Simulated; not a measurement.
Screening note. Candidates are compared by how well a thin layer of each conducts heat, not by bulk conductivity alone.

The reference row is GaAs. Boundaries 200 nm apart add a scattering rate |v|/L to each mode. Flux 5 GW/m² across the layer.

Methods, by column: bulk κ: r²SCAN, phonon Boltzmann equation with three-phonon and isotope scattering, 300 K, full solution, mean over directions; bulk κ by relaxation time, film κ, the median mean free path: r²SCAN, phonon Boltzmann equation with three-phonon and isotope scattering, 300 K, relaxation-time approximation.

Runs started from generated or typed cells of the structure named: AlAs; Si; GaAs; ZnSe; ZnTe; CdSe; ZnS; AlP; AlSb. Spin–orbit coupling is left out unless named.

| crystal | bulk κ (W/(m·K)) | bulk κ, relaxation time (W/(m·K)) | κ at 200 nm (W/(m·K)) | median mean free path (nm) | measured κ near 300 K (W/(m·K)) |
|---|---|---|---|---|---|
| AlAs (zinc blende) | 120 | 120 | 44 | 400 | 98 |
| Si (diamond type) | 150 | 150 | 65 | 220 | – |
| GaAs (zinc blende), reference | 48 | 45 | 24 | 150 | – |
| ZnSe (zinc blende) | 22 | 21 | 13 | 110 | 19 |
| KCl (rock salt) | 11 | 7.7 | 6.9 | 16 | 7.10 |
| ZnTe (zinc blende) | 22 | 21 | 10 | 290 | 18 |
| CdSe (zinc blende) | 14 | 13 | 5.6 | 290 | – |
| ZnS (zinc blende) | 42 | 41 | 17 | 330 | 27 |
| AlP (zinc blende) | 110 | 100 | 52 | 150 | 90 |
| NaI (rock salt) | 2.2 | 2.1 | 1.6 | 26 | 1.80 |
| AlSb (zinc blende) | 120 | 110 | 41 | 340 | 56 |
| BaO (rock salt) | 3.6 | 3.3 | 2.8 | 4.3 | – |

Working rules: share kept = film value/bulk value, both by relaxation time; drop = flux × thickness/κ, with κ held at its 300 K value, so that drops of hundreds of kelvin are only nominal; relative value = κ_film/κ_film,ref.

Problem. Compute share kept, temperature drop and relative film κ for ZnTe, showing the steps.

Solution. 
- share kept: 100 × 10/21 = 48 %
- temperature drop: 5 GW/m² × 200 nm/10 = 100 K
- relative film κ: 10/24 = 0.42

Problem. Put the candidates in order of relative film κ, highest first.

Solution. The same steps for every row:

```
crystal                        share kept (%)  temperature drop (K)  film κ (relative)
-----------------------------  --------------  --------------------  -----------------
AlAs (zinc blende)                         37                    23               1.83
Si (diamond type)                          43                    15                2.7
GaAs (zinc blende), reference              53                    42               1.00
ZnSe (zinc blende)                         62                    77               0.54
KCl (rock salt)                            90                   140               0.29
ZnTe (zinc blende)                         48                   100               0.42
CdSe (zinc blende)                         43                   180               0.23
ZnS (zinc blende)                          41                    59               0.71
AlP (zinc blende)                          52                    19                2.2
NaI (rock salt)                            76                   630              0.067
AlSb (zinc blende)                         37                    24               1.71
BaO (rock salt)                            85                   360              0.117
```

Ranking by relative film κ, highest first: Si (2.7 ± 0.49) ≈ AlP (2.2 ± 0.39) ≈ AlAs (1.83 ± 0.33) ≈ AlSb (1.71 ± 0.31), GaAs (1.00 ± 0.18), ZnS (0.71 ± 0.13), ZnSe (0.54 ± 0.098) ≈ ZnTe (0.42 ± 0.075), KCl (0.29 ± 0.052) ≈ CdSe (0.23 ± 0.042), BaO (0.117 ± 0.021), NaI (0.067 ± 0.012). The ± follows from allowances picked for this note (film κ 15 %, 10 % for the model), carried to first order and added in quadrature, each row's own inputs moving alone; ≈ joins neighbours closer than their two ± added in quadrature. At the edge of that rule, so that a last digit could turn the call: ZnS and ZnSe; ZnTe and ZnSe. On this figure 4 of 11 candidates do clearly better than the reference.

Problem. How does share kept go with the median mean free path in this set, and what is the usual reason?

Solution. Share kept falls with the median mean free path in these rows (rank correlation −0.97 over 12 rows). The usual reason: the longer the paths that carry the heat, the more a boundary removes.

Bulk κ, computed minus measured: AlAs +22 %, ZnSe +16 %, KCl +55 %, ZnTe +22 %, ZnS +56 %, AlP +22 %, NaI +22 %, AlSb +114 %. The miss is largest for AlSb, and large for ZnS and KCl too; the cause may lie in the method, in the phase or state computed, or in the measured entry.

Four-phonon, defect and interface scattering are left out, and supercells and meshes follow a common rule, not a convergence test for each crystal. Rows were sampled with a lean to familiar crystals, related or not, whatever their agreement with measurement; tables with many equal figures were not kept. As a rule kept out of such tables: 4f compounds, open-shell compounds run without a Hubbard term, cells found unstable in the tests at hand, cells close to a higher symmetry, and runs set to a pressure or over 12 % in volume from the crystal's fullest run. A dash marks a value that is not given here.

A measured value of the kinds listed is shown where the reference table holds a checked lead value of that kind for the structure, not marked there as doubtful, approximate or recalled, whatever its agreement with ours; values from the Materials Project, the COD, web pages and sources after 2024 are not used, and direct gaps only where our runs find the gap direct. Sources of the measured entries: AlAs κ (lattice; room temperature; 300 K), ZnSe κ (lattice; room temperature; 300 K), KCl κ (lattice; room temperature; 300 K), ZnTe κ (lattice; room temperature; 300 K), ZnS κ (lattice; room temperature; 300 K), AlP κ (lattice; room temperature; 300 K), NaI κ (lattice; room temperature; 300 K), AlSb κ (lattice; room temperature; 300 K), as given in Toher et al. 2017, arXiv:1611.05714.
